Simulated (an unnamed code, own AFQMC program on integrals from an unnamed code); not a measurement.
# BN (singlet): quantum Monte Carlo beside coupled cluster, cc-pVTZ, part 2 of 2

unnamed code, Gaussian basis, and an in-house AFQMC program on its integrals; all values are calculated; cc-pVTZ, frozen cores.

**13. Phaseless AFQMC, single-determinant trial on RHF**

It reads the integrals that the CCSD(T) run on this determinant wrote.

Launch:

```sh
> afqmc ham --method phaseless --trial hf --walkers 120 --populations 1 --least-time 40 --time-step 0.005 --steps-per-block 20 --equilibration-blocks 112 --max-blocks 600 --target-error 0.00102 --factor-cut 1e-05 --seed 8255 --taylor-order 6
```

The program printed:

```text
orbitals 58  electrons 4 4  factors 364 of 364
reference energy -78.90765756 Eh
CCSD correlation -0.32598558 Eh in 14 cycles, weight of the determinant in the CISD state 0.7652
energy of the start -78.907657 Eh
 block  time / (1/Eh)  mean weight  energy / Eh
     1     0.100  1.0017  -78.991685
     2     0.200  1.0005  -79.048954
     3     0.300  1.0011  -79.082251
     4     0.400  1.0035  -79.107139
     5     0.500  1.0037  -79.137942
     6     0.600  1.0026  -79.138605
     7     0.700  1.0023  -79.181851
     8     0.800  1.0012  -79.179479
     9     0.900  1.0021  -79.150236
    10     1.000  1.0012  -79.152319
    18     1.800  1.0028  -79.248974
    35     3.500  1.0036  -79.269823
    52     5.200  1.0013  -79.311206
    69     6.900  0.9999  -79.167995
    86     8.600  1.0013  -79.297991
   103    10.300  0.9996  -79.249533
   120    12.000  0.9970  -79.258741
   137    13.700  1.0027  -79.304568
   154    15.400  0.9999  -79.249057
   171    17.100  0.9948  -79.206255
   188    18.800  1.0026  -79.244771
   205    20.500  1.0009  -79.242785
   222    22.200  1.0010  -79.237284
   239    23.900  0.9959  -79.255594
   256    25.600  0.9983  -79.352876
   273    27.300  1.0016  -79.285410
   290    29.000  0.9984  -79.237304
   307    30.700  0.9993  -79.222160
   324    32.400  0.9973  -79.230667
   341    34.100  1.0005  -79.347062
   358    35.800  0.9984  -79.308709
   375    37.500  0.9993  -79.266175
   392    39.200  0.9936  -79.171202
   409    40.900  0.9992  -79.260768
   426    42.600  1.0001  -79.266755
   443    44.300  1.0006  -79.235831
   460    46.000  0.9972  -79.243864
   477    47.700  0.9991  -79.232493
   494    49.400  0.9989  -79.248355
   511    51.100  1.0007  -79.281137
   528    52.800  1.0006  -79.213584
   545    54.500  1.0026  -79.220275
   562    56.200  0.9992  -79.198435
   579    57.900  1.0007  -79.207260
   596    59.600  0.9961  -79.327613
   613    61.300  0.9999  -79.238199
   630    63.000  1.0002  -79.336199
   647    64.700  1.0006  -79.271987
   664    66.400  0.9992  -79.222739
   681    68.100  1.0013  -79.316674
   698    69.800  0.9989  -79.214310
blocks merged  error / Eh  count
     1  0.001953  600
     2  0.002593  300
     4  0.003411  150
     8  0.004230  75
    16  0.005091  37
    32  0.006192  18
    64  0.004409  9
energy -79.255137 +/- 0.006192 Eh
```

Hardware: 1 thread of Arm Neoverse V2, shared host.

Energy -2156.6422 ± 0.1685 eV. The run doesn't count as converged. Caveats: constraint bias not in the error; error above the target.

**14. Free-projection AFQMC, CISD trial on RHF**

It reads the integrals that the CCSD(T) run on this determinant wrote.

Launch:

```sh
> afqmc ham --method free --trial cisd --walkers 60 --time-step 0.03 --max-blocks 80 --target-error 0.00034 --factor-cut 1e-05 --seed 6757 --times 0,0.3,0.6,1.2,1.8,2.4,3.6,4.8,6 --taylor-order 8
```

The program printed:

```text
orbitals 58  electrons 4 4  factors 364 of 364
reference energy -78.90765756 Eh
CCSD correlation -0.32598558 Eh in 14 cycles, weight of the determinant in the CISD state 0.7652
repeat  energy at the last time / Eh  error
    10  -79.279653  0.043254
    20  -79.311760  0.043987
    30  -79.331808  0.053476
    40  -79.314427  0.042520
    50  -79.294910  0.033897
    60  -79.271542  0.027491
    70  -79.275336  0.024773
    80  -79.273136  0.023100
time / (1/Eh)  energy / Eh  error  mean overlap
  0.00  -79.233115  0.001053  1.3110
  0.30  -79.250237  0.001200  1.3069
  0.60  -79.255550  0.001299  1.3183
  1.20  -79.260367  0.001399  1.3455
  1.80  -79.265631  0.002404  1.3305
  2.40  -79.266208  0.002633  1.3608
  3.60  -79.260842  0.005048  1.4715
  4.80  -79.264316  0.006661  1.5888
  6.00  -79.273136  0.023100  1.4533
energy -79.273136 +/- 0.023100 Eh
```

Energy -2157.1319 ± 0.6286 eV. The run doesn't count as converged. Caveats: remainder of the start not in the error; phase noise grows fast; error above the target.

**15. UHF**

The input, in.yaml:

```yaml
crystal:
  periodic: [false, false, false]
  atoms:
    - {symbol: B, position_ang: [0.000000, 0.000000, 0.000000]}
    - {symbol: N, position_ang: [0.000000, 0.000000, 1.261538]}
basis:
  gaussian: {orbitals: cc-pVTZ}
magnetization: {spin_polarized: true, initial_magnetization: 0}
hamiltonian: {xc: hf}
output: {orbitals: {seedname: orbitals}}
```

Launch:

```sh
> dft run in.yaml --threads 1 --pin off --events-out ev --progress --plain --max-ram 1843MiB
```

The program printed, shortened:

```text
Functional definition: HF
  name "HF"
  cite "Fock, Z. Phys. 61, 126 (1930) doi:10.1007/BF01340294"
  parent pbe
[...]
472 factors; their error is unknown
[...]
mean field -2149.98424129 eV, -79.0104635556 hartree, gradient 2.7e-6 eV, S^2 1.135704; 8 other end points of the search recorded, 0 dependent functions left out
reference -2149.98424129 eV, -79.0104635556 hartree; 6, 6 occupied and 54, 54 virtual orbitals, 472 factors
Total energy: -2149.98424129 eV, -79.0104635556 hartree
```

Run time: 1 s. Hardware: 1 thread of Arm Neoverse V2, shared host; peak memory 0.35 GiB.

From the report: ⟨S²⟩ of the determinant 1.136 (pure singlet: 0.00). The determinant is far from a pure spin state, so its energy mixes those of several spin states (harmless only where they are near-degenerate, as at dissociation).

**16. CCSD(T) on UHF**

Changes to in.yaml since step 15:

```diff
@@ -8,3 +8,2 @@
 magnetization: {spin_polarized: true, initial_magnetization: 0}
-hamiltonian: {xc: hf}
-output: {orbitals: {seedname: orbitals}}
+correlation: {method: ccsd_t, electrons: outside_noble_gas, hamiltonian_folder: ham}
```

Launched as before.

The program printed, shortened:

```text
Functional definition: HF
  name "HF"
  cite "Fock, Z. Phys. 61, 126 (1930) doi:10.1007/BF01340294"
  parent pbe
[...]
364 factors; integrals over basis functions are off by at most 1.5e-3 eV
[...]
mean field -2149.98428010 eV, -79.0104649819 hartree, gradient 2.4e-6 eV, S^2 1.135704; 16 other end points of the search recorded, 0 dependent functions left out
determinant -2149.98428010 eV, -79.0104649819 hartree, with singles and doubles -2156.28224070 eV, -79.2419107652 hartree
determinant -2149.46696304 eV, -78.9914539306 hartree, with singles and doubles -2156.03299974 eV, -79.2327513290 hartree
determinant -2148.04863055 eV, -78.9393311732 hartree, with singles and doubles -2154.12213095 eV, -79.1625281960 hartree
determinant -2147.18674766 eV, -78.9076575611 hartree, with singles and doubles -2156.17744171 eV, -79.2380594734 hartree
determinant -2149.98428010 eV, -79.0104649819 hartree, with singles and doubles -2156.27540574 eV, -79.2416595848 hartree
determinant -2149.46696304 eV, -78.9914539306 hartree, with singles and doubles -2156.18351612 eV, -79.2382827038 hartree
determinant -2147.18674766 eV, -78.9076575611 hartree, with singles and doubles -2156.05726307 eV, -79.2336429898 hartree
2 core orbitals not correlated: weight in the atoms' cores, before any rotation towards them, 1.000 or more for the frozen orbitals, at most 0.000 for the correlated occupied ones
reference -2149.46696304 eV, -78.9914539306 hartree; 4, 4 occupied and 54, 54 virtual orbitals, 364 factors
second order -5.75205379 eV of doubles, -0.00000000 eV of singles
cycle   1  -6.71655236 eV  change    7.2e-7 eV  update   3.2e-6
perturbative correction -0.43633141 eV, -0.0160348836 hartree
WARN: the results are in doubt because among natural orbitals full CI differs from the method by -0.240 eV
Total energy: -2156.61984681 eV, -79.2543175609 hartree
In doubt: among natural orbitals full CI differs from the method by -0.240 eV
```

It took 8.5 s on 1 thread of Arm Neoverse V2, shared host; peak memory 0.35 GiB.

From the report: ⟨S²⟩ of the determinant 1.277 (pure singlet: 0.00); correlation -7.1529 eV; T1 0.100; largest double amplitude 0.14. The determinant is far from a pure spin state, so its energy mixes those of several spin states (harmless only where they are near-degenerate, as at dissociation). The program marks this result as in doubt; its last lines say why.

This run also writes the integrals to the folder ham.

**17. CCSDT(Q) on UHF**

Changes to in.yaml since step 16:

```diff
@@ -8,2 +8,2 @@
 magnetization: {spin_polarized: true, initial_magnetization: 0}
-correlation: {method: ccsd_t, electrons: outside_noble_gas, hamiltonian_folder: ham}
+correlation: {method: ccsdt_q, electrons: outside_noble_gas}
```

The command is unchanged.

The program printed, shortened:

```text
Functional definition: HF
  name "HF"
  cite "Fock, Z. Phys. 61, 126 (1930) doi:10.1007/BF01340294"
  parent pbe
[...]
698 factors; integrals over basis functions are off by at most 2.2e-7 eV
[...]
mean field -2149.98429532 eV, -79.0104655413 hartree, gradient 1.9e-6 eV, S^2 1.135704; 19 other end points of the search recorded, 0 dependent functions left out
determinant -2149.98429532 eV, -79.0104655413 hartree, with singles and doubles -2156.28351672 eV, -79.2419576579 hartree
determinant -2149.46697771 eV, -78.9914544698 hartree, with singles and doubles -2156.03440995 eV, -79.2328031532 hartree
determinant -2148.04864220 eV, -78.9393316013 hartree, with singles and doubles -2154.12251564 eV, -79.1625423330 hartree
determinant -2147.18676032 eV, -78.9076580261 hartree, with singles and doubles -2156.17752814 eV, -79.2380626497 hartree
determinant -2146.27025717 eV, -78.8739771567 hartree, with singles and doubles -2153.09690600 eV, -79.1248518739 hartree
determinant -2149.98429532 eV, -79.0104655413 hartree, with singles and doubles -2156.27542003 eV, -79.2416601100 hartree
determinant -2149.46697771 eV, -78.9914544698 hartree, with singles and doubles -2156.18352331 eV, -79.2382829678 hartree
determinant -2147.18676032 eV, -78.9076580261 hartree, with singles and doubles -2156.05727826 eV, -79.2336435480 hartree
2 core orbitals not correlated: weight in the atoms' cores, before any rotation towards them, 1.000 or more for the frozen orbitals, at most 0.000 for the correlated occupied ones
reference -2149.46697771 eV, -78.9914544698 hartree; 4, 4 occupied and 54, 54 virtual orbitals, 698 factors
second order -5.75205700 eV of doubles, -0.00000000 eV of singles
cycle   1  -5.92444570 eV  change   -1.7e-1 eV  update   1.1e-1
[...]
cycle  38  -7.37777317 eV  change   -1.3e-7 eV  update   8.4e-8
perturbative correction -0.15142909 eV, -0.0055649165 hartree
Total energy: -2156.99617997 eV, -79.2681475493 hartree
```

It took 77 s on 1 thread of Arm Neoverse V2, shared host; peak memory 0.56 GiB.

From the report: ⟨S²⟩ of the determinant 1.277 (pure singlet: 0.00); correlation -7.5292 eV; T1 0.145; largest double amplitude 0.38. The determinant is far from a pure spin state, so its energy mixes those of several spin states (harmless only where they are near-degenerate, as at dissociation).

**18. Phaseless AFQMC, CISD trial on UHF**

It reads the integrals that the CCSD(T) run on this determinant wrote.

Launch:

```sh
> afqmc ham --method phaseless --trial cisd --walkers 60 --populations 1 --least-time 40 --time-step 0.005 --steps-per-block 50 --equilibration-blocks 28 --max-blocks 300 --target-error 0.00034 --factor-cut 1e-05 --start spin_pure --seed 3963 --release-times 0.24,0.51,0.99,1.62,2.4 --release-step 0.03 --release-every 4 --taylor-order 6
```

The program printed:

```text
orbitals 58  electrons 4 4  factors 364 of 364
reference energy -78.99145393 Eh
CCSD correlation -0.24682884 Eh in 18 cycles, weight of the determinant in the CISD state 0.7293
energy of the start -79.167158 Eh
 block  time / (1/Eh)  mean weight  energy / Eh
     1     0.250  1.0051  -79.210917
     2     0.500  1.0035  -79.229994
     3     0.750  0.9994  -79.234282
     4     1.000  0.9979  -79.251822
     5     1.250  0.9982  -79.250771
     6     1.500  1.0008  -79.251387
     7     1.750  0.9998  -79.260013
     8     2.000  0.9997  -79.260920
     9     2.250  0.9999  -79.242761
    10     2.500  1.0012  -79.265845
    17     4.250  0.9988  -79.258147
    25     6.250  1.0017  -79.260380
    33     8.250  0.9999  -79.283648
    41    10.250  1.0016  -79.279117
    49    12.250  0.9996  -79.293621
    57    14.250  1.0016  -79.267768
    65    16.250  1.0028  -79.300037
    73    18.250  0.9998  -79.250506
    81    20.250  0.9976  -79.242172
    89    22.250  1.0000  -79.259352
    97    24.250  0.9976  -79.280667
   105    26.250  1.0001  -79.276597
   113    28.250  1.0052  -79.265592
   121    30.250  0.9985  -79.280354
   129    32.250  1.0003  -79.279297
   137    34.250  0.9993  -79.256212
   145    36.250  1.0044  -79.275210
   153    38.250  1.0010  -79.285745
   161    40.250  0.9984  -79.252641
   169    42.250  1.0011  -79.269998
   177    44.250  1.0003  -79.243477
   185    46.250  0.9990  -79.289161
   193    48.250  1.0004  -79.253901
   201    50.250  0.9841  -79.238693
   209    52.250  0.9995  -79.283933
   217    54.250  1.0006  -79.262997
   225    56.250  0.9985  -79.264851
   233    58.250  0.9974  -79.248458
   241    60.250  1.0008  -79.267881
   249    62.250  0.9992  -79.258501
   257    64.250  0.9997  -79.251307
   265    66.250  0.9999  -79.249561
   273    68.250  0.9965  -79.246967
   281    70.250  1.0012  -79.261597
   289    72.250  0.9981  -79.288119
   297    74.250  0.9983  -79.253593
   305    76.250  0.9992  -79.243497
   313    78.250  1.0040  -79.264468
   321    80.250  1.0028  -79.247532
blocks merged  error / Eh  count
     1  0.000819  300
     2  0.001021  150
     4  0.001228  75
     8  0.001382  37
    16  0.001169  18
    32  0.001465  9
released: time / (1/Eh)  energy / Eh  error  mean overlap
  0.24  -79.264480  0.001709  1.0009
  0.51  -79.265513  0.001696  0.9940
  0.99  -79.265638  0.001994  1.0022
  1.62  -79.262579  0.002976  1.0093
  2.40  -79.270385  0.003940  1.0054
energy -79.263525 +/- 0.001382 Eh
```

Hardware: 1 thread of Arm Neoverse V2, shared host.

Energy -2156.8704 ± 0.0376 eV. The run doesn't count as converged. Caveats: constraint bias not in the error; error above the target; large difference.

**19. Phaseless AFQMC, single-determinant trial on UHF**

It reads the integrals that the CCSD(T) run on this determinant wrote.

Launch:

```sh
> afqmc ham --method phaseless --trial hf --walkers 120 --populations 1 --least-time 40 --time-step 0.005 --steps-per-block 20 --equilibration-blocks 112 --max-blocks 600 --target-error 0.00102 --factor-cut 1e-05 --start spin_pure --seed 8255 --taylor-order 6
```

The program printed:

```text
orbitals 58  electrons 4 4  factors 364 of 364
reference energy -78.99145393 Eh
CCSD correlation -0.24682884 Eh in 18 cycles, weight of the determinant in the CISD state 0.7293
energy of the start -79.008714 Eh
 block  time / (1/Eh)  mean weight  energy / Eh
     1     0.100  1.0016  -79.082479
     2     0.200  1.0001  -79.128058
     3     0.300  1.0005  -79.161884
     4     0.400  1.0035  -79.180123
     5     0.500  1.0030  -79.203834
     6     0.600  1.0030  -79.204336
     7     0.700  1.0020  -79.233661
     8     0.800  0.9996  -79.227462
     9     0.900  1.0019  -79.225512
    10     1.000  1.0010  -79.226995
    18     1.800  1.0025  -79.306806
    35     3.500  1.0028  -79.263963
    52     5.200  1.0013  -79.318856
    69     6.900  1.0008  -79.200490
    86     8.600  1.0010  -79.257137
   103    10.300  1.0021  -79.272874
   120    12.000  0.9991  -79.288119
   137    13.700  1.0005  -79.269828
   154    15.400  0.9993  -79.271833
   171    17.100  0.9974  -79.266835
   188    18.800  1.0019  -79.236328
   205    20.500  1.0011  -79.239130
   222    22.200  1.0004  -79.298658
   239    23.900  0.9905  -79.268137
   256    25.600  1.0018  -79.264317
   273    27.300  1.0020  -79.337589
   290    29.000  0.9989  -79.280143
   307    30.700  1.0003  -79.257687
   324    32.400  0.9987  -79.262542
   341    34.100  0.9993  -79.254356
   358    35.800  0.9972  -79.266362
   375    37.500  0.9989  -79.290142
   392    39.200  1.0004  -79.243493
   409    40.900  0.9976  -79.290216
   426    42.600  0.9991  -79.280728
   443    44.300  0.9999  -79.248778
   460    46.000  0.9980  -79.278846
   477    47.700  0.9984  -79.261273
   494    49.400  0.9992  -79.288110
   511    51.100  0.9996  -79.242483
   528    52.800  1.0005  -79.238228
   545    54.500  1.0040  -79.266567
   562    56.200  0.9988  -79.267067
   579    57.900  1.0016  -79.243727
   596    59.600  0.9989  -79.294695
   613    61.300  0.9994  -79.262934
   630    63.000  1.0006  -79.270231
   647    64.700  0.9931  -79.268628
   664    66.400  1.0009  -79.219328
   681    68.100  1.0003  -79.261213
   698    69.800  0.9997  -79.276614
blocks merged  error / Eh  count
     1  0.000970  600
     2  0.001247  300
     4  0.001572  150
     8  0.001999  75
    16  0.002361  37
    32  0.002224  18
    64  0.001685  9
energy -79.262099 +/- 0.002361 Eh
```

Energy -2156.8316 ± 0.0642 eV. Caveats: constraint bias not in the error; error above the target; large difference.

**20. Free-projection AFQMC, CISD trial on UHF**

It reads the integrals that the CCSD(T) run on this determinant wrote.

Launch:

```sh
> afqmc ham --method free --trial cisd --walkers 60 --time-step 0.03 --max-blocks 80 --target-error 0.00034 --factor-cut 1e-05 --seed 6757 --times 0,0.3,0.6,1.2,1.8,2.4,3.6,4.8,6 --taylor-order 8
```

The program printed:

```text
orbitals 58  electrons 4 4  factors 364 of 364
reference energy -78.99145393 Eh
CCSD correlation -0.24682884 Eh in 18 cycles, weight of the determinant in the CISD state 0.7293
repeat  energy at the last time / Eh  error
    10  -79.263916  0.011470
    20  -79.263472  0.007338
    30  -79.256429  0.005610
    40  -79.261316  0.004942
    50  -79.265060  0.005289
    60  -79.261547  0.006393
    70  -79.261965  0.005818
    80  -79.262927  0.005458
time / (1/Eh)  energy / Eh  error  mean overlap
  0.00  -79.238375  0.000560  1.3694
  0.30  -79.249156  0.000621  1.3694
  0.60  -79.253813  0.000737  1.3620
  1.20  -79.258205  0.000928  1.3539
  1.80  -79.257569  0.001157  1.3490
  2.40  -79.256323  0.001434  1.3773
  3.60  -79.263157  0.002125  1.3705
  4.80  -79.262866  0.003619  1.4495
  6.00  -79.262927  0.005458  1.4974
energy -79.262927 +/- 0.005458 Eh
```

Hardware: 1 thread of Arm Neoverse V2, shared host.

Energy -2156.8541 ± 0.1485 eV. The run doesn't count as converged. Caveats: remainder of the start not in the error; start is not spin pure; error above the target; large difference.

**21. AFQMC on the ladder**

On the UHF determinant, counted from CCSDT(Q) (a yardstick, not exact):

```
                                                             level  energy (eV)  from CCSDT(Q) (kJ/mol)  statistical error (kJ/mol)
                                                                HF   -2149.4670                  +726.5                                   
                                                               MP2   -2155.2190                  +171.5                                   
                                                              CCSD   -2156.1835                   +78.4                                   
                                                           CCSD(T)   -2156.6198                   +36.3                                   
                                                          CCSDT(Q)   -2156.9962                     0.0                                   
Phaseless AFQMC, single-determinant trial, step 0.005, 120 walkers   -2156.8316                   +15.9                         6.2
```

The functionals' totals stand on their own zeros and serve differences with other points: PBE -2158.570 eV; r2SCAN -2160.178 eV; PBE0 -2158.576 eV; B3LYP -2161.483 eV; wB97M-V -2160.573 eV; B2PLYP -2159.579 eV.

**22. Summary of results**

This closing draws on all 2 parts.

| quantity | value |
| --- | --- |
| CCSD(T) on UHF from CCSDT(Q) | +36.3 kJ/mol |
| Phaseless AFQMC, single-determinant trial on UHF from CCSDT(Q) | +15.9 ± 6.2 kJ/mol |

Error bars are statistical and leave out the constraint, the time step and what remains of the start.
